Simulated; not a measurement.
System: C2H5, charge 0, multiplicity 2. SMILES: C[CH2]
Geometry from a B3LYP-D3(BJ)/def2-TZVP optimisation:
```
C
H 1 1.0926
H 1 1.0926 2 108.27
H 1 1.1011 2 106.35 3 113.94
C 1 1.4831 2 111.85 4 122.36
H 5 1.0812 1 120.96 2 154.81
H 5 1.0812 6 117.62 1 -172.29
```
Charge 0, spin multiplicity 2.

Wanted: enthalpy of formation at 298 K, in kcal/mol. Conventions: no dispersion term unless named; no spin-orbit coupling; UHF or UKS for open shells; non-relativistic; 6-31G* and kin with 6d, 5d where marked. First-principles rows: single points at B3LYP-D3(BJ) geometries, with unscaled harmonic terms from B3LYP/6-31G* at its own minima, enthalpies of formation by atomisation with measured atoms.

```tsv
species	coefficient	E at PBE/6-31G*, Eh	E at wB97M-V/def2-TZVPD, Eh	H(298 K) - E, kcal/mol
[CH2]C (C2H5)	+1	-79.03040	-79.12534	40.50
C atom	-2	-37.78288	-37.84643	-
H atom	-5	-0.49743	-0.49411	-
```

The atoms take no thermal term, since their enthalpies of formation at 0 K are used: the result is the sum of coefficient times E, plus the molecule's thermal term, plus number times (enthalpy of formation minus H(298) - H(0)) over the atoms. Measured values of the atoms (G2/97 table in ASE), kcal/mol:

```csv
atom,number,enthalpy of formation of the gas at 0 K,H(298) - H(0) of the element's standard state
C,2,169.98,0.25
H,5,51.63,1.01
```

Measured values: G2/97 table in ASE (Curtiss et al.); they hold spin-orbit and core effects, anharmonicity.  Value to compare with, the measured value: 28.9 kcal/mol. 1 Eh = 627.5095 kcal/mol.

Q: Work the quantity out at each level, and compare with the measured value.

A: 
- PBE/6-31G*: the sum of coefficient times E is -0.97749 Eh, or -613.38 kcal/mol; the thermal terms add 40.50; the atoms' measured terms add 592.56. Result: 19.7 kcal/mol. Its error against the measured value is -9.2 kcal/mol.
- wB97M-V/def2-TZVPD: the sum of coefficient times E is -0.96193 Eh, or -603.62 kcal/mol; the thermal terms add 40.50; the atoms' measured terms add 592.56. Result: 29.4 kcal/mol. Its error against the measured value is 0.5 kcal/mol.
